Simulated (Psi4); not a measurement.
# C2H3N (SMILES [C-]#[N+]C): wB97X/def2-SVPD, part 2 of 2

Psi4 1.11.

## (3) The doublet cation

The input, c2h3n.py:

```python
import psi4

psi4.set_memory(1600000000)
psi4.set_num_threads(1)
psi4.set_output_file('c2h3n.out', False)

geom = psi4.geometry("""
1 2
C      0.799440    -1.723200     0.884040
N      0.355210    -0.765800     0.392860
C     -0.182520     0.393390    -0.201820
H     -1.130780     0.156250    -0.686030
H      0.510850     0.783150    -0.948300
H     -0.352210     1.156210     0.559240
symmetry c1
no_reorient
no_com
""")

options = {'basis': 'def2-SVPD', 'reference': 'uks', 'puream': True, 'e_convergence': 1e-09, 'd_convergence': 1e-08, 'scf_type': 'pk', 'dft_radial_points': 99, 'dft_spherical_points': 590, 'maxiter': 100}
psi4.set_options(options)

e_tot = psi4.energy("wb97x")
print(f'total energy {e_tot:.8f} hartree = {e_tot * 27.211386:.5f} eV')
```

Command:

```
python c2h3n.py
```

c2h3n.out:

```text
Psi4 1.11 release

   => Loading Basis Set <=

    Name: DEF2-SVPD
    Role: ORBITAL
    Keyword: BASIS

         ---------------------------------------------------------
                                   SCF
                              UKS Reference
                        1 Threads,   1525 MiB Core
         ---------------------------------------------------------

  ==> Geometry <==

    Molecular point group: c1
    Full point group: C1

    Geometry (in Angstrom), charge = 1, multiplicity = 2:

       Center              X                  Y                   Z               Mass
    ------------   -----------------  -----------------  -----------------  -----------------
         C            0.799440000000    -1.723200000000     0.884040000000    12.000000000000
         N            0.355210000000    -0.765800000000     0.392860000000    14.003074004430
         C           -0.182520000000     0.393390000000    -0.201820000000    12.000000000000
         H           -1.130780000000     0.156250000000    -0.686030000000     1.007825032230
         H            0.510850000000     0.783150000000    -0.948300000000     1.007825032230
         H           -0.352210000000     1.156210000000     0.559240000000     1.007825032230

  Running in c1 symmetry.

  Rotational constants: A =      5.29872  B =      0.23631  C =      0.23631 [cm^-1]
  Rotational constants: A = 158851.69849  B =   7084.27568  C =   7084.27172 [MHz]
  Nuclear repulsion =   60.351596915026491

  Charge       = 1
  Multiplicity = 2
  Electrons    = 21
  Nalpha       = 11
  Nbeta        = 10

  ==> Algorithm <==

  SCF Algorithm Type is PK.
  DIIS enabled.
  MOM disabled.
  Fractional occupation disabled.
  Guess Type is SAD.
  Energy threshold   = 1.00e-09
  Density threshold  = 1.00e-08
  Integral threshold = 1.00e-12

  ==> Primary Basis <==

  Basis Set: DEF2-SVPD
    Blend: DEF2-SVPD
    Number of shells: 36
    Number of basis functions: 84
    Number of Cartesian functions: 90
    Spherical Harmonics?: true
    Max angular momentum: 2

  ==> DFT Potential <==

   => LibXC <=

    Version 7.1.2

   => Composite Functional: WB97X <=

    wB97X Hyb-GGA Exchange-Correlation Functional

    Deriv               =              1
    GGA                 =           TRUE
    Meta                =          FALSE

    Exchange Hybrid     =           TRUE
    MP2 Hybrid          =          FALSE

   => Exchange-Correlation Functionals <=

    1.0000   wB97X range-separated functional

   => Exact (HF) Exchange <=

    0.8423            HF,LR [omega = 0.3000]
    0.1577               HF

   => LibXC Density Thresholds  <==

    XC_HYB_GGA_XC_WB97X:  1.00E-14

   => Molecular Quadrature <=

    Radial Scheme          =       TREUTLER
    Pruning Scheme         =           NONE
    Nuclear Scheme         =       TREUTLER

    Blocking Scheme        =         OCTREE
    BS radius alpha        =              1
    Pruning alpha          =              1
    Radial Points          =             99
    Spherical Points       =            590
    Total Points           =         336050
    Total Blocks           =           2436
    Max Points             =            256
    Max Functions          =             84
    Weights Tolerance      =       1.00E-15

  ==> Integral Setup <==

  Using in-core PK algorithm.
   Calculation information:
      Number of atoms:                   6
      Number of AO shells:              36
      Number of primitives:             60
      Number of atomic orbitals:        90
      Number of basis functions:        84

      Integral cutoff                 1.00e-12
      Number of threads:                 1

  Performing in-core PK
  Using 19122705 doubles for integral storage.
  We computed 221288 shell quartets total.
  Whereas there are 222111 unique shell quartets.

  Computing range-separated integrals for PK
  We computed 221288 wK shell quartets total.
  Whereas there are 222111 wK unique shell quartets.

  ==> DiskJK: Disk-Based J/K Matrices <==

    J tasked:                  Yes
    K tasked:                  Yes
    wK tasked:                 Yes
    Omega:               3.000E-01
    Memory [MiB]:              379
    Schwarz Cutoff:          1E-12

  Cached 50.0% of DFT collocation blocks in 0.393 [GiB].

  Minimum eigenvalue in the overlap matrix is 2.9241010844E-04.
  Reciprocal condition number of the overlap matrix is 3.5912164392E-05.
    Using symmetric orthogonalization.

  ==> Pre-Iterations <==

  SCF Guess: Superposition of Atomic Densities via on-the-fly atomic UHF (no occupation information).

   -------------------------
    Irrep   Nso     Nmo
   -------------------------
     A         84      84
   -------------------------
    Total      84      84
   -------------------------

  ==> Iterations <==

                        Total Energy        Delta E     RMS |[F,P]|

   @UKS iter SAD:  -131.82757667120134   -1.31828e+02   0.00000e+00
   @UKS iter   1:  -132.08747735731262   -2.59901e-01   4.47705e-03 ADIIS/DIIS
   @UKS iter   2:  -132.06880012214685    1.86772e-02   5.63348e-03 ADIIS/DIIS
   @UKS iter   3:  -132.16459706119306   -9.57969e-02   8.88185e-04 ADIIS/DIIS
   @UKS iter   4:  -132.16733237947179   -2.73532e-03   2.94286e-04 ADIIS/DIIS
   @UKS iter   5:  -132.16792308782180   -5.90708e-04   1.15975e-04 ADIIS/DIIS
   @UKS iter   6:  -132.16817684958062   -2.53762e-04   8.04272e-05 DIIS
   @UKS iter   7:  -132.16843554031550   -2.58691e-04   2.19875e-05 DIIS
   @UKS iter   8:  -132.16845232686322   -1.67865e-05   2.64014e-06 DIIS
   @UKS iter   9:  -132.16845240635405   -7.94908e-08   6.61792e-07 DIIS
   @UKS iter  10:  -132.16845240952529   -3.17124e-09   1.87683e-07 DIIS
   @UKS iter  11:  -132.16845240987047   -3.45182e-10   5.79005e-08 DIIS
   @UKS iter  12:  -132.16845240991171   -4.12399e-11   1.30893e-08 DIIS
   @UKS iter  13:  -132.16845240991330   -1.59162e-12   2.68812e-09 DIIS
  Energy and wave function converged.

  ==> Post-Iterations <==

   Electrons on quadrature grid:
      Nalpha   =   11.0000000544 ; deviation = 5.437e-08
      Nbeta    =   10.0000000494 ; deviation = 4.943e-08
      Ntotal   =   21.0000001038 ; deviation = 1.038e-07

   @Spin Contamination Metric:   4.300364132E-02
   @S^2 Expected:                7.500000000E-01
   @S^2 Observed:                7.930036413E-01
   @S   Expected:                5.000000000E-01
   @S   Observed:                5.000000000E-01

    Orbital Energies [Eh]
    ---------------------

    Alpha Occupied:

       1A    -14.793029     2A    -10.720807     3A    -10.563588
       4A     -1.395105     5A     -1.168800     6A     -0.917080
       7A     -0.850481     8A     -0.848792     9A     -0.848791
      10A     -0.728693    11A     -0.728689

    Alpha Virtual:

      12A     -0.209082    13A     -0.209082    14A     -0.078268
      15A     -0.021325    16A      0.000295    17A      0.022981
      18A      0.022985    19A      0.050143    20A      0.050145
      21A      0.056193    22A      0.121760    23A      0.121761
      24A      0.122449    25A      0.148130    26A      0.148130
      27A      0.197024    28A      0.197028    29A      0.198973
      30A      0.243184    31A      0.260651    32A      0.260655
      33A      0.266765    34A      0.305823    35A      0.305828
      36A      0.322012    37A      0.356475    38A      0.357408
      39A      0.357409    40A      0.415335    41A      0.434616
      42A      0.468108    43A      0.468112    44A      0.491315
      45A      0.491337    46A      0.530726    47A      0.594021
      48A      0.594044    49A      0.752026    50A      0.821540
      51A      0.825042    52A      0.825043    53A      0.882715
      54A      0.882742    55A      0.917238    56A      1.158985
      57A      1.158995    58A      1.171745    59A      1.337036
      60A      1.424082    61A      1.424104    62A      1.542246
      63A      1.590217    64A      1.590221    65A      1.615606
      66A      1.735438    67A      1.735448    68A      1.880327
      69A      1.880331    70A      1.921933    71A      1.921970
      72A      1.950621    73A      2.135519    74A      2.215951
      75A      2.215966    76A      2.315088    77A      2.315095
      78A      2.382286    79A      2.655639    80A      2.804838
      81A      2.804859    82A      2.954953    83A      2.954965
      84A      3.526058

    Beta Occupied:

       1A    -14.795096     2A    -10.702622     3A    -10.563372
       4A     -1.390465     5A     -1.160187     6A     -0.908355
       7A     -0.849054     8A     -0.849053     9A     -0.719075
      10A     -0.719071

    Beta Virtual:

      11A     -0.450769    12A     -0.171021    13A     -0.171021
      14A     -0.074770    15A     -0.011086    16A      0.017010
      17A      0.023810    18A      0.023814    19A      0.050376
      20A      0.050378    21A      0.084494    22A      0.120987
      23A      0.120988    24A      0.136874    25A      0.149616
      26A      0.149616    27A      0.201974    28A      0.221669
      29A      0.221671    30A      0.247716    31A      0.262634
      32A      0.262639    33A      0.266701    34A      0.308137
      35A      0.308142    36A      0.327868    37A      0.358745
      38A      0.358747    39A      0.366548    40A      0.429745
      41A      0.445401    42A      0.470488    43A      0.470490
      44A      0.500186    45A      0.500211    46A      0.578476
      47A      0.604541    48A      0.604566    49A      0.754242
      50A      0.825635    51A      0.825637    52A      0.836398
      53A      0.887052    54A      0.887080    55A      0.919746
      56A      1.155301    57A      1.155311    58A      1.175532
      59A      1.343344    60A      1.431510    61A      1.431532
      62A      1.540601    63A      1.616916    64A      1.656319
      65A      1.656324    66A      1.750452    67A      1.750461
      68A      1.880068    69A      1.880071    70A      1.950479
      71A      1.952041    72A      1.952080    73A      2.137184
      74A      2.203319    75A      2.203332    76A      2.317353
      77A      2.317360    78A      2.389195    79A      2.654708
      80A      2.810064    81A      2.810086    82A      2.958899
      83A      2.958912    84A      3.523679

    Final Occupation by Irrep:
              A
    DOCC [    10 ]
    SOCC [     1 ]
    NA   [    11 ]
    NB   [    10 ]

  @UKS Final Energy:  -132.16845240991330

   => Energetics <=

    Nuclear Repulsion Energy =             60.3515969150264908
    One-Electron Energy =                -290.2811962743980985
    Two-Electron Energy =                 110.5945905621339875
    DFT Exchange-Correlation Energy =     -12.8334436126756799
    Empirical Dispersion Energy =           0.0000000000000000
    VV10 Nonlocal Energy =                  0.0000000000000000
    Total Energy =                       -132.1684524099133000

  UHF NO Occupations:
  HONO-2 :    9  A 1.9893017
  HONO-1 :   10  A 1.9893015
  HONO-0 :   11  A 1.0000000
  LUNO+0 :   12  A 0.0106985
  LUNO+1 :   13  A 0.0106983
  LUNO+2 :   14  A 0.0001021
  LUNO+3 :   15  A 0.0000803

Computation Completed

Properties will be evaluated at   0.000000,   0.000000,   0.000000 [a0]

Properties computed using the SCF density matrix

 Multipole Moments:

 ------------------------------------------------------------------------------------
     Multipole            Electronic (a.u.)      Nuclear  (a.u.)        Total (a.u.)
 ------------------------------------------------------------------------------------

 L = 1.  Multiply by 2.5417464519 to convert [e a0] to [Debye]
 Dipole X            :         -9.2378912            9.8565280            0.6186369
 Dipole Y            :         19.9143205          -21.2477971           -1.3334766
 Dipole Z            :        -10.2163050           10.9004127            0.6841077
 Magnitude           :                                                    1.6213805

 ------------------------------------------------------------------------------------

	total time  =         14 seconds =       0.23 minutes
```

The script printed:

```text
total energy -132.16845241 hartree = -3596.48678 eV
```

Run time: 15 s. Hardware: 1 thread of AMD EPYC 9R45 (Zen 5), shared host; peak memory 0.77 GiB.

## (4) Outcome

What follows sums up all 2 parts.

Level: wB97X/def2-SVPD.

| quantity | value |
| --- | --- |
| singlet C2H3N: total energy | -132.58539 Eh |
| singlet C2H3N: dipole moment | 3.88 D |
| singlet C2H3N: HOMO energy | -11.26 eV |
| singlet C2H3N: LUMO energy | 2.39 eV |
| singlet C2H3N: HOMO–LUMO gap | 13.65 eV |
| doublet cation: total energy | -132.16845 Eh |
| doublet cation: HOMO energy (highest over α and β) | -19.57 eV |
| doublet cation: LUMO energy (lowest over α and β) | -12.27 eV |
| doublet cation: ⟨S²⟩ | 0.793 |
| vertical ionisation energy (to the doublet cation) | 11.345 eV |

What this shows: The vertical ionisation energy comes to 11.35 eV (262 kcal/mol). The negative HOMO energy of the first species, 11.26 eV, lies 0.08 eV below that difference. At wB97X/def2-SVPD: The measured dipole moment is 3.85 D (NIST CCCBDB); the computed value is 0.03 D (0.9 %) too high.
